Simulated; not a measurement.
## Bulk modulus B0 of some solids

Method: rVV10 (plane waves, PAW). References are measured values corrected to a static lattice or taken at low temperature (these still hold zero-point motion).

Values in GPa.

| solid | reference | rVV10 | error (%) |
|---|---|---|---|
| fcc Cu | 144 | 139 | -3.5 |
| fcc Rh | 271 (271–289) | 242 | -10.7 |
| fcc Ag | 110 (104–111) | 94.3 | -14.3 |
| cubic BN | 410 (388–410) | 363 | -11.5 |
| bcc Cs | 2.11 (2.11–2.35) | 2.46 | +16.6 |
| bcc Ba | 9.34 (9.34–10.6) | 10.1 | +8.1 |
| body-centred tetragonal In | 44.7† | 33.6 | -25 |
| bcc Mo | 265 (265–278) | 253 | -4.5 |
| bcc W | 312 (300–328) | 298 | -4.5 |

Over these 9 solids the mean error is -5.4 %, the mean absolute error 10.9 % (median 10.7 %), and the worst case body-centred tetragonal In at -25 % (its reference is marked and can be at fault), while the 8 unmarked rows have a mean absolute error of 9.2 %; the value is below the reference in 7 of 9 cases.

All these references are brought to a static lattice.

Spin–orbit coupling is left out, also for the solids with elements from indium on (bcc Cs, bcc Ba, body-centred tetragonal In, bcc W); its size isn't shown.

† marks references with one source in our tables, § those from which another value on file, of any temperature, differs by over 15 %.

Brackets give the range of our sources, which can hold other temperatures.

Differences are worked out from the printed values.

Each level is taken at its own relaxed cell. The program's density-functional and Hartree–Fock values are scalar-relativistic unless marked +SOC, with PAW data made under PBE.

The program's runs of these crystals have no spin polarisation.

Not in this set, of the solids of all kinds but layered and molecular ones with a reference value in our tables and a result at some level: 85 for a reference at room or unstated temperature (rock-salt AgBr, corundum (α-Al2O3), L1₂ (Cu3Au-type) Al3Sc, wurtzite AlN, CsCl-type AuZn and 80 more); 61 for no value at rVV10 (not run, a failed fit, an unstable or unbound cell, or a value held back for tests); 23 for sources at odds (rock-salt AgCl, hcp Be, fcc Ca, corundum Cr2O3, antiferromagnetic bcc Cr and 18 more); 6 for a high-temperature or high-pressure phase (wurtzite BN, cubic perovskite BaTiO3, fluorite HfO2, fluorite PbF2, wurtzite ZnS and 1 more). These can be a level's worst cases. At least 25 more with a reference value are held back for tests. The metals Ce to Yb are counted apart.

References as tabulated in Levämäki et al. (2014), arXiv:1402.3671; Mejia-Rodriguez and Trickey (2018), arXiv:1807.09216; doi:10.1021/acs.jctc.3c00612; Lejaeghere et al. (2013), arXiv:1204.2733.
